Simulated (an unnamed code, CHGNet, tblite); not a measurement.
## Equilibrium lattice constant a of chalcopyrite ZnGeP₂: levels of theory against measurement

Reference value: 5.463 Å (measured, temperature not stated, not corrected to a static lattice; as tabulated in Rashkeev et al. (1999), arXiv:cond-mat/9809378).

**Question.** What do GFN2-xTB, CHGNet 0.3.0, LDA, PBE, PBEsol-D3(BJ), rVV10, HSE06 give, and how far is each from the reference?

**Answer.** 
| level (code) | value (Å) | difference (%) |
|---|---|---|
| GFN2-xTB (tblite) | 5.604 | +2.58 |
| CHGNet 0.3.0 | 5.535 | +1.32 |
| LDA (unnamed code) | 5.374 | -1.63 |
| PBE (unnamed code) | 5.500 | +0.68 |
| PBEsol-D3(BJ) (unnamed code) | 5.374 | -1.63 |
| rVV10 (unnamed code) | 5.521 | +1.06 |
| HSE06 (unnamed code) | 5.473 | +0.18 |

The reference's temperature isn't stated, so close values are not ranked against it. Off by more than 1.25 %, or 1.75 % on the side where a correction would as a rule narrow the miss (bounds picked here): GFN2-xTB (+2.58 %), CHGNet 0.3.0 (+1.32 %).

The measured value isn't corrected to a static lattice, so vibrations enter the comparison.  GFN2-xTB: the method was fitted mainly to molecules. GFN2-xTB: the run uses a supercell at the zone centre in place of a k mesh. Cutoffs and k meshes differ between the levels. The unnamed code's density-functional and Hartree–Fock values are scalar-relativistic unless marked +SOC, with PAW data made under PBE.

Machine-learned potentials (CHGNet 0.3.0) are trained on DFT data: a solid inside that data is no test of them.

Differences are worked out from the printed values.

The unnamed code is a first-principles code.
